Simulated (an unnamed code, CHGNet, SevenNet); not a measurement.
Ladder of methods for the surface energy (computed: mean of the (100), (110) and (111) faces) of fcc Sr

Reference value: 0.41 J/m² (measured, temperature not stated, estimated from liquid surface tension; average face, sources range from 0.38 to 0.42; as tabulated in Galanakis et al. (2002), arXiv:cond-mat/0110236).

```
level (code)           value (J/m²)
---------------------  ------------
CHGNet 0.3.0 (CHGNet)             …
SevenNet-0 (SevenNet)          0.14
LDA (unnamed code)                   0.45
PBE (unnamed code)                   0.37
PBEsol (unnamed code)                0.41
```

Question: Complete the blanks.

Answer: 
- CHGNet 0.3.0 (CHGNet), value (J/m²): 0.22

Differences against the reference: CHGNet 0.3.0 -46 %, SevenNet-0 -66 %, LDA +9.8 %, PBE -9.8 %, PBEsol 0.0 %.

Nearest, and too close to rank with a margin of 10.0 % (twice that across the reference) picked here for doubts on the reference and the settings, and for temperature and zero-point motion: PBEsol (0.0 %), PBE (-9.8 %), LDA (+9.8 %). SevenNet-0 (-66 %) misses by most. Within 30 %: LDA, PBE, PBEsol.

Computed faces are unreconstructed. Each level is taken at its own relaxed cell. The unnamed code's density-functional and Hartree–Fock values are scalar-relativistic unless marked +SOC, with PAW data made under PBE.

Machine-learned potentials (CHGNet 0.3.0, SevenNet-0) are trained on DFT data, which may include these solids.

Differences are worked out from the printed values.

The unnamed code is an electronic-structure program.
